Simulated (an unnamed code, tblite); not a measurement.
## Bulk modulus of hexagonal BN: levels of theory against measurement

Reference value: 27.4 ± 0.9 GPa (measured, room temperature, not corrected to a static lattice; as tabulated in Muhammad et al. (2024), arXiv:2307.07533).

```
level (code)       value (GPa)  cell (Å³/atom)
-----------------  -----------  --------------
GFN1-xTB (tblite)         10.9            9.32
LDA (unnamed code)              27.1            8.71
PBE (unnamed code)              1.52           11.65
PBEsol (unnamed code)     (withheld)            9.57
r²SCAN (unnamed code)           19.8            9.33
```

Problem. Some entries are withheld; supply them.

Solution. 
- PBEsol (unnamed code), value (GPa): 9.28

Differences against the reference: GFN1-xTB -60 %, LDA -1.1 %, PBE -94 %, PBEsol -66 %, r²SCAN -28 %.

The reference is not for a static lattice or low temperature, so close values are not ranked against it. Off by more than 20 %, or 28 % on the side where a correction would as a rule narrow the miss (bounds picked here): PBE (-94 %), PBEsol (-66 %), GFN1-xTB (-60 %), r²SCAN (-28 %). Within the reference's own bar: LDA.

The reference isn't brought to a static lattice, while the calculations are for one, so the differences are not the levels' errors alone. A static lattice is as a rule stiffer than a warm one, by over a tenth in soft solids.  GFN1-xTB: the method was fitted mainly to molecules. GFN1-xTB: the run uses a supercell at the zone centre in place of a k mesh. LDA: LDA has no dispersion term either, though it tends to give short spacings of layers, chains or molecules. PBE, PBEsol: for a layered or molecular solid the relaxed cell lies over 5 % above the published volume, where the minimum can be shallow. PBE, PBEsol, r²SCAN: the cell comes from a level without a dispersion term, which matters for the spacing of layers, chains or molecules. Each level is taken at its own relaxed cell. Cutoffs differ between the levels. The unnamed code's density-functional and Hartree–Fock values are scalar-relativistic unless marked +SOC, with PAW data made under PBE.

Differences are worked out from the printed values.
